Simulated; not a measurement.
Property card for TaSi2

TaSi2:
```
TaSi2
1.0
    4.76286     0.00000     0.00000
   -2.38143     4.12475     0.00000
    0.00000     0.00000     6.55410
Ta Si
3 6
Direct
  0.00000   0.50000   0.33333
  0.50000   0.00000   0.00000
  0.50000   0.50000   0.66667
  0.84090   0.68181   0.00000
  0.15910   0.84090   0.66667
  0.31819   0.15910   0.33333
  0.15910   0.31819   0.00000
  0.84090   0.15910   0.66667
  0.68181   0.84090   0.33333
```

Space group P6_422 (No. 181); conventional cell a = b = 4.7629 Å, c = 6.5541 Å, α = β = 90.00°, γ = 120.00°.

Method: the unnamed program at the PBEsol level (PAW). Geometry: relaxed at this level of theory. Other levels are named where they apply.

### Cell and energy

```json
{
 "volume_per_atom": "14.31 Å³",
 "density": "9.17 g/cm³",
 "Formation energy from the elements (no fitted shifts)": "-0.58 eV/atom"
}
```

### Electronic structure

```json
{
 "electronic_character": "metallic (no gap)",
 "Density of states at the Fermi level": "0.36 states/eV per atom (mean over ±0.08 eV)",
 "Gap with spin–orbit coupling": "none (metallic)"
}
```

### Mechanics

```json
{
  "Bulk modulus (Birch–Murnaghan fit)": "195 GPa",
  "Pressure derivative B′": "4.3",
  "Elastic constants (relaxed ions, GPa)": "C11 = 382, C12 = 80.0, C13 = 94.6, C33 = 481, C44 = 140",
  "mechanical_stability": "stable (all eigenvalues of C positive)",
  "hill_bulk_and_shear_moduli": "197 and 151 GPa",
  "Young's modulus": "360 GPa",
  "Poisson's ratio": "0.19",
  "debye_temperature_from_the_elastic_constants": "549 K"
}
```

### Phonons

```json
{
 "highest_zone_centre_frequency": "12.31 THz",
 "zone_centre_stability": "no imaginary mode at Γ"
}
```

Measured values beside these (the calculation is for a static lattice, so differences also hold thermal and zero-point effects unless the basis says static lattice):

| quantity | measured | PBEsol | basis and source |
|---|---|---|---|
| ΔH_f (eV/atom) | -0.48 | -0.58 | room temperature; 298 K; as given in Amanda Wang, Ryan Kingsbury, Matthew McDermott et al., Scientific Reports (2021), doi:10.1038/s41598-021-94550-5 |

The first step of the workflow began from a Materials Project structure, measured or hypothetical; the Crystallography Open Database files this formula in space group No. 181, but the cells were not matched. Its standing as an ambient phase is unchecked. The PBEsol relaxation kept the symmetry of its start. The run is not spin-polarised. As this level gives no gap, shear constants depend on the k-mesh and smearing (Fermi–Dirac, 0.1 eV here). As this level gives no gap, phonon frequencies hold no LO–TO term and depend on the k-mesh and smearing (Fermi–Dirac, 0.1 eV here). On the denser mesh and wider smearing of the elastic run this cell carries a stress of 0.4 GPa. The references are the lowest solids computed at this level, not always the standard phases. Spin–orbit coupling is left out wherever it is not named.

Potentials: the earlier of the program's two PAW sets. The files were generated under PBE; for other functionals the program regenerates the frozen cores, and for LDA and PBEsol the local potential too.
